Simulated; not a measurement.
# C6H12: a spread of methods and bases, part 2 of 2

Gaussian basis; the settings change from run to run. Earlier steps stand in the parts before.

## (8) BLYP/6-31G

Set apart from the defaults: atoms shaken by 0.08 Å, a point charge of 0.50 e beside it.

Input file in.yaml:

```yaml
crystal:
  periodic: [false, false, false]
  atoms:
    - {symbol: C, position_ang: [-2.094925, -1.139668, 0.457011]}
    - {symbol: C, position_ang: [-0.693897, -1.153988, 1.384651]}
    - {symbol: C, position_ang: [0.534504, -0.885786, 0.721449]}
    - {symbol: C, position_ang: [1.049362, -0.488678, -0.655066]}
    - {symbol: C, position_ang: [1.475045, 0.844980, -0.735537]}
    - {symbol: C, position_ang: [0.334698, 1.863909, -0.568899]}
    - {symbol: H, position_ang: [-2.416406, -2.228985, 0.576292]}
    - {symbol: H, position_ang: [-1.848118, -0.937779, -0.515653]}
    - {symbol: H, position_ang: [-2.658133, -0.487311, 0.972243]}
    - {symbol: H, position_ang: [-0.693284, -1.273563, 2.310620]}
    - {symbol: H, position_ang: [1.386876, -1.123327, 1.474260]}
    - {symbol: H, position_ang: [1.735828, -1.296833, -0.948377]}
    - {symbol: H, position_ang: [0.235287, -0.668169, -1.328699]}
    - {symbol: H, position_ang: [2.138838, 1.078429, -0.060782]}
    - {symbol: H, position_ang: [1.742567, 1.191862, -1.705684]}
    - {symbol: H, position_ang: [-0.483010, 1.950193, -1.319585]}
    - {symbol: H, position_ang: [-0.042021, 1.785491, 0.383723]}
    - {symbol: H, position_ang: [0.728394, 2.837342, -0.694761]}
basis:
  gaussian: {orbitals: 6-31G, point_charges: [{charge: 0.50, position_ang: [6.048, 0.345, 0.474]}]}
hamiltonian: {xc: {name: BLYP}}
output: {forces: true}
```

Command:

```bash
$ dft run in.yaml --threads 2 --pin off --events-out ev --progress --plain --max-ram 22528MiB --backend cpu
```

The log of the run, cut to the lines that bear on the results:

```text
Functional definition: BLYP
  name "BLYP"
  cite "Becke, Phys. Rev. A 38, 3098 (1988) doi:10.1103/PhysRevA.38.3098"
  cite "Lee, Yang & Parr, Phys. Rev. B 37, 785 (1988) doi:10.1103/PhysRevB.37.785"
[...]
1146 factors; integrals over basis functions are off by at most 2.3e-4 eV
[...]
mean field -6409.00404788 eV, -235.5265545806 hartree, gradient 7.1e-5 eV, S^2 0.000000; 0 other end points of the search recorded, 0 dependent functions left out
[...]
reference -6409.00436429 eV, -235.5265662084 hartree; 24, 24 occupied and 54, 54 virtual orbitals, 1146 factors
Total energy: -6409.00436429 eV, -235.5265662084 hartree
Atom 0 at    -2.094925    -1.139668     0.457011 Å, force     4.052445    -4.669358     3.690291 eV/Å
Atom 1 at    -0.693897    -1.153988     1.384651 Å, force     1.103152     2.503737   -13.294424 eV/Å
[...]
Atom 8 at    -2.658133    -0.487311     0.972243 Å, force    -3.033630     2.526091     1.351668 eV/Å
Atom 9 at    -0.693284    -1.273563     2.310620 Å, force    -0.351876    -1.521030     8.585957 eV/Å
Atom 10 at     1.386876    -1.123327     1.474260 Å, force    -0.605504     0.763704    -0.956958 eV/Å
Atom 11 at     1.735828    -1.296833    -0.948377 Å, force     0.796905     0.182444    -0.047469 eV/Å
Atom 12 at     0.235287    -0.668169    -1.328699 Å, force    -0.993414     0.012581    -1.017716 eV/Å
Atom 13 at     2.138838     1.078429    -0.060782 Å, force     4.388751     1.449361     3.869577 eV/Å
Atom 14 at     1.742567     1.191862    -1.705684 Å, force     1.596530    -0.538187    -1.475347 eV/Å
Atom 15 at    -0.483010     1.950193    -1.319585 Å, force     0.100574    -1.203223     0.078691 eV/Å
Atom 16 at    -0.042021     1.785491     0.383723 Å, force    -1.561823    -0.062285     2.604259 eV/Å
Atom 17 at     0.728394     2.837342    -0.694761 Å, force     1.043222     1.684168     0.269758 eV/Å
Dipole moment:    -0.137570     0.028133    -0.038765 e Å
```

Wall time 2.4 s (2 threads of AMD EPYC 7R13, shared host); peak memory 0.66 GiB.

Largest force 13.573 eV/Å, dipole 0.70 D.

## (9) PBEsol/6-31G*

This run has a point charge of 0.50 e beside it, relativity set to none, the search for lower states set to full.

Input file in.yaml:

```yaml
crystal:
  periodic: [false, false, false]
  atoms:
    - {symbol: C, position_ang: [-1.977387, -1.198944, 0.486762]}
    - {symbol: C, position_ang: [-0.703079, -1.142247, 1.258987]}
    - {symbol: C, position_ang: [0.513423, -0.867778, 0.795739]}
    - {symbol: C, position_ang: [0.909365, -0.537855, -0.605879]}
    - {symbol: C, position_ang: [1.410700, 0.900471, -0.752501]}
    - {symbol: C, position_ang: [0.323921, 1.934675, -0.516884]}
    - {symbol: H, position_ang: [-2.442150, -2.186383, 0.574773]}
    - {symbol: H, position_ang: [-1.840296, -0.985037, -0.573051]}
    - {symbol: H, position_ang: [-2.700604, -0.478520, 0.882951]}
    - {symbol: H, position_ang: [-0.796055, -1.350747, 2.322890]}
    - {symbol: H, position_ang: [1.330800, -0.859176, 1.515610]}
    - {symbol: H, position_ang: [1.708735, -1.221616, -0.915092]}
    - {symbol: H, position_ang: [0.078273, -0.701594, -1.297508]}
    - {symbol: H, position_ang: [2.235989, 1.065115, -0.050215]}
    - {symbol: H, position_ang: [1.831946, 1.027965, -1.754979]}
    - {symbol: H, position_ang: [-0.489387, 1.818675, -1.239534]}
    - {symbol: H, position_ang: [-0.106558, 1.831973, 0.482161]}
    - {symbol: H, position_ang: [0.712365, 2.951032, -0.614238]}
basis:
  gaussian: {orbitals: "6-31G*", point_charges: [{charge: 0.50, position_ang: [5.907, 0.944, 0.751]}]}
hamiltonian: {xc: {name: PBEsol}, pseudopotentials: {relativity: none}}
scf: {lower_state_search: full}
```

Same command.

The log of the run:

```text
Functional definition: PBEsol
  name "PBEsol"
  cite "Perdew et al., Phys. Rev. Lett. 100, 136406 (2008) doi:10.1103/PhysRevLett.100.136406"
  cite "Perdew, Burke & Ernzerhof, Phys. Rev. Lett. 77, 3865 (1996) doi:10.1103/PhysRevLett.77.3865"
  parent pbesol
  exchange = pbesol_x
  correlation = pbesol_c
1530 factors; their error is unknown
mean field evaluation 1: about -6365.6489 eV, gradient 7.5e1 eV
mean field evaluation 2: about -6350.5194 eV, gradient 1.1e2 eV
mean field evaluation 4: about -6379.6917 eV, gradient 9.5e0 eV
mean field evaluation 8: about -6379.9167 eV, gradient 1.4e-1 eV
mean field evaluation 16: about -6379.7994 eV, gradient 2.9e-4 eV
mean field -6379.79937769 eV, -234.4533027468 hartree, gradient 3.1e-5 eV, S^2 0.000000; 0 other end points of the search recorded, 0 dependent functions left out
reference -6379.79940330 eV, -234.4533036880 hartree; 24, 24 occupied and 90, 90 virtual orbitals, 1530 factors
Total energy: -6379.79940330 eV, -234.4533036880 hartree
```

Wall time 2.3 s (2 threads of AMD EPYC 7R13, shared host); peak memory 0.66 GiB.

## (10) PBE/aug-cc-pVDZ

This run has D3(BJ) with three-body dispersion.

in.yaml: that of step 9 with these lines changed.

```diff
@@ -22,4 +22,4 @@
 basis:
-  gaussian: {orbitals: "6-31G*", point_charges: [{charge: 0.50, position_ang: [5.907, 0.944, 0.751]}]}
-hamiltonian: {xc: {name: PBEsol}, pseudopotentials: {relativity: none}}
-scf: {lower_state_search: full}
+  gaussian: {orbitals: aug-cc-pVDZ}
+hamiltonian: {xc: {name: PBE}, dispersion: d3bjatm}
+output: {forces: true}
```

The command is unchanged.

The log of the run, cut to the lines that bear on the results:

```text
Functional definition: PBE
  name "PBE"
  cite "Perdew, Burke & Ernzerhof, Phys. Rev. Lett. 77, 3865 (1996) doi:10.1103/PhysRevLett.77.3865"
  parent pbe
[...]
2172 factors; their error is unknown
[...]
mean field -6408.96998415 eV, -235.5253027617 hartree, gradient 8.4e-6 eV, S^2 0.000000; 0 other end points of the search recorded, 0 dependent functions left out
[...]
reference -6408.97011589 eV, -235.5253076030 hartree; 24, 24 occupied and 222, 222 virtual orbitals, 2172 factors
Total energy: -6409.36037422 eV, -235.5396493322 hartree
Atom 0 at    -1.977387    -1.198944     0.486762 Å, force     0.101429    -0.006567     0.070429 eV/Å
Atom 1 at    -0.703079    -1.142247     1.258987 Å, force    -0.697578    -0.126370     0.129398 eV/Å
Atom 2 at     0.513423    -0.867778     0.795739 Å, force     0.608311     0.145649    -0.369956 eV/Å
[...]
Atom 8 at    -2.700604    -0.478520     0.882951 Å, force    -0.306867     0.287539     0.158498 eV/Å
Atom 9 at    -0.796055    -1.350747     2.322890 Å, force    -0.058488    -0.096418     0.490426 eV/Å
Atom 10 at     1.330800    -0.859176     1.515610 Å, force     0.375727     0.007290     0.312299 eV/Å
Atom 11 at     1.708735    -1.221616    -0.915092 Å, force     0.325315    -0.267861    -0.132221 eV/Å
Atom 12 at     0.078273    -0.701594    -1.297508 Å, force    -0.347323    -0.066064    -0.295162 eV/Å
Atom 13 at     2.235989     1.065115    -0.050215 Å, force     0.328362     0.061316     0.279595 eV/Å
Atom 14 at     1.831946     1.027965    -1.754979 Å, force     0.169156     0.049163    -0.401913 eV/Å
Atom 15 at    -0.489387     1.818675    -1.239534 Å, force    -0.329270    -0.045967    -0.292270 eV/Å
Atom 16 at    -0.106558     1.831973     0.482161 Å, force    -0.177216    -0.039274     0.410021 eV/Å
Atom 17 at     0.712365     2.951032    -0.614238 Å, force     0.151577     0.411301    -0.037223 eV/Å
Dipole moment:    -0.020786     0.008003    -0.047442 e Å
```

Run time: 7 s. Hardware: 2 threads of AMD EPYC 7R13, shared host; peak memory 0.66 GiB.

Largest force 0.727 eV/Å, dipole 0.25 D.

## (11) All runs side by side

```csv
level,charge,multiplicity,geometry,functions,energy (eV),time
RPA/STO-3G,0,1,shaken,42,-6312.350,1.1 s
SPW92/def2-mTZVP,0,1,relaxed,150,-6358.063,1.7 s
MP2/aug-cc-pVDZ,-1,2,shaken,246,-6363.248,7.5 min
PBE/cc-pVTZ-DK,0,1,shaken,348,-6408.670,3.7 s
SVWN5/cc-pVTZ,0,1,shaken,348,-6347.075,3.1 s
CCSD/aug-cc-pVTZ,0,1,relaxed,552,-6404.812,67 s
BLYP/6-31G,0,1,"shaken, point charge",78,-6409.004,2.4 s
PBEsol/6-31G*,0,1,"relaxed, point charge",114,-6379.799,2.3 s
PBE/aug-cc-pVDZ,0,1,relaxed,246,-6409.360,7 s
```

## (12) Summary of results

The summary covers parts 1 to 2.

```
                                         quantity                     value
                                             runs                         9
                                         quickest         RPA/STO-3G, 1.1 s
                                          slowest  MP2/aug-cc-pVDZ, 7.5 min
spread of total energies, same state and geometry                   51.3 eV
```

Run time spans a factor of 422, from RPA/STO-3G to MP2/aug-cc-pVDZ. The jobs differ in tasks and options as well as level. The totals spread over 51 eV; they can't be compared across methods or bases. At the PBE0-D4/def2-TZVP geometry and in the same state, runs without warnings or point charges leave forces up to 0.73 eV/Å (PBE/aug-cc-pVDZ), against 26.9 eV/Å where the atoms were moved.
